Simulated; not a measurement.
Input file for the program:

Input:
```yaml
crystal:
  lattice:
    - [0.0, 2.1542602117, 2.1542602117]
    - [2.1542602117, 0.0, 2.1542602117]
    - [2.1542602117, 2.1542602117, 0.0]
  atoms:
    - { symbol: Fe, position: [0.0, 0.0, 0.0], spin: 3.59 }
    - { symbol: O, position: [0.5, 0.5, 0.5], spin: 0.42 }
kpoints:
  mp_grid: { grid: [16, 16, 16] }
basis: { xc_grid: 2 }
hamiltonian:
  xc: pbe
  pseudopotentials: { kind: paw }
magnetization: { spin_polarized: true }
scf:
  occupations: { method: gaussian, width: 0.05 }
checkpoint: { read: metal.run }
output: { bader: true, populations: true }
```

Output (shortened):

```
Pseudopotential: Fe, paw, valence charge 16
Pseudopotential: O, paw, valence charge 6
Functional definition: PBE
Crystal: 2 atoms, lattice volume = 19.995 Å³
Basis set: ecut = 420 eV, 387 PW (Γ), exchange–correlation on 48×48×48 points (8 copies of the dense FFT grid, shifted against one another)
Bands: 22, of which v1, the nominal top of the filled ones, is band 11 counted from 1 (10 counted from 0)
Symmetry: 48 space group operations
Space group: Fm-3m (ITA 225), of the structure as read, at distance tolerance 2.7e-5 Å
k-points: 145 of 4096
Stability of the state it starts from, as read at its close in the collinear treatment …
Starting moments: Σ|m| = 4.01 μB on 2 of 2 sites; this step starts from the density that it was given
iter 1 solved again at ethr=1.65e-9 eV; its pass at ethr=3.10e-3 eV (dr2=3.63e-7 eV) is discarded
SCF iter   1: F=—  HF=-5047.118105 eV  |F-HF|=—  |Δ(HF+E_count)|=         —  Δρ=1.63e-7 (↑3.71e-8 ↓1.63e-7)  dr2=6.21e-12  dr2_m=9.56e-13  M=4.000 μB ∫|m|=4.013 μB  β_m=0.30  ethr=1.65e-9  ⟨swp⟩=3.6  Hψ=44296  notcnv=0
preconditioner: auto → none
SCF iter   2: F=-5047.118105 eV  HF=-5047.118105 eV  |F-HF|=4.55e-12  |Δ(HF+E_count)|=  2.62e-10  Δρ=1.17e-7 (↑7.95e-8 ↓1.17e-7)  dr2=5.69e-12  dr2_m=1.33e-13  M=4.000 μB ∫|m|=4.013 μB  ethr=1.00e-12  ⟨swp⟩=4.9  Hψ=17130  notcnv=0
SCF 1 converged in 2 iterations: F = -5047.118105 eV  dr2 = 5.69e-12
SCF converged after 2 iterations
Magnetization: 4.0002 μB (13.0001 up, 8.9999 down)
Absolute magnetization: 4.0125 μB (∫|ρ↑−ρ↓|, with the PAW one-centre terms)
Spin contamination: 0.0110 ħ² per cell (⟨S²⟩ above its minimum at these occupations)
Per-site moments (μB) at R_I (Å): [(3.449003487088152, 0.88863233732625), (0.3212013924821288, 0.88863233732625)]
Free energy (F): -5047.118105 eV
Harris-Foulkes:  -5047.118105 eV  (|F-HF|=4.55e-12)
Internal energy: -5047.116210 eV  (E = F + TS)
E sigma→0 (E₀):  -5047.117158 eV
Entropy (-TS):   -0.001896 eV (-0.948 meV/atom)
Fermi energy:    14.660501 eV
--- Per-component energies (eV) ---
  E_band       = -266.202040
  E_kinetic    = 515.220706
  E_local      = -2596.844567  (includes V_loc(G=0)·N_el)
  E_nonlocal   = 279.423407
  E_hartree    = 1059.292218
  E_xc         = -187.952349
  E_vxc        = -241.029049  (∫ρ·V_xc dr)
  E_paw        = -1529.434475  (= ΣΔE_a)
  E_vpaw       = -341.560473  (= ΣTr[D̂ρ^β])
  E_aug_tail   = 0.003389  (compensation charges beyond the density's cutoff)
  E_ewald      = -2586.824540
  E_smearing   = -0.001896  (= −TS)
  E_closure    = 0.000000  (closes the sum)
  Σ components = -5047.118105   (vs F -5047.118105, Δ=0.00e0)
  [band-id]    e_kinetic+e_local+e_nonlocal+2·e_hartree+e_vxc+e_vpaw+e_augmentation_tail = -266.202150   (vs E_band -266.202040, Δ=-1.10e-4)
--- Band table (eV; the first three rows and the last of 290) ---
  k-point 0 ↑: bands = ["-75.2467", "-41.2786", "-41.2786", "-41.2786", "-6.1588", "10.7678", "10.7678", "10.7678", "10.7780", "10.7780", "10.7780", "10.9771", "10.9771", "14.6620", "29.8663", "31.6081", "31.6081", "31.6081", "35.2410", "35.2410", "35.2410", "38.2821"]
  k-point 1 ↑: bands = ["-75.2464", "-41.2807", "-41.2789", "-41.2789", "-6.1193", "10.2141", "10.2559", "10.2559", "10.8282", "10.8282", "11.0636", "11.4851", "11.4851", "14.9571", "29.1344", "31.4958", "31.4958", "31.9705", "34.8244", "34.8244", "35.7146", "38.9842"]
  k-point 2 ↑: bands = ["-75.2459", "-41.2865", "-41.2797", "-41.2797", "-6.0049", "9.4225", "9.7041", "9.7041", "10.9098", "10.9098", "11.2287", "12.0895", "12.0895", "15.6634", "27.8058", "31.0567", "31.0567", "32.3794", "34.3408", "34.3408", "36.9506", "40.3885"]
  k-point 144 ↓: bands = ["-71.0749", "-37.2476", "-37.2476", "-37.2304", "-4.3178", "8.4785", "8.4785", "9.0487", "14.6082", "14.6082", "15.4156", "15.7460", "16.4980", "23.3738", "24.3898", "24.3898", "27.3409", "35.1347", "35.1347", "43.2920", "43.8574", "44.2734"]
--- Löwdin populations: 2 sites ---
  site symbol       q [e]    m [muB]
     0     Fe     14.8847     3.5859
     1      O      6.9927     0.4204
  spilling = 0.005576 (of n_electrons = 22.000000)
--- Bader charges: 2 sites ---
  site symbol  charge [e]  shift [e]    m [muB]
     0     Fe      1.3375     0.0023     3.6413
     1      O     -1.3375     0.0023     0.3589
  shift: an alarm, by how much a part of what the PAW files miss would move the charge. Where it is large, compare
  with a run on PAW files of another source; a small one proves nothing
  estimated error of the sums over rays = 4.0e-4 e
```

Cost: about 16 core-seconds (a rough figure) on shared cores.

Symmetry was held in the PBE relaxation. The final state is ferromagnetic, chosen from 3 collinear starts compared on coarse meshes (ties went to the first, and starts can fall back to one state), not a proven ground state. Textbook magnetic order: antiferromagnetic. No Hubbard U is applied. The measured gap is 2.40 eV (temperature not stated; as given in arXiv:1302.0733), which this level misses.

Potentials: the later of the program's two PAW sets.

The program is a plane-wave DFT code.
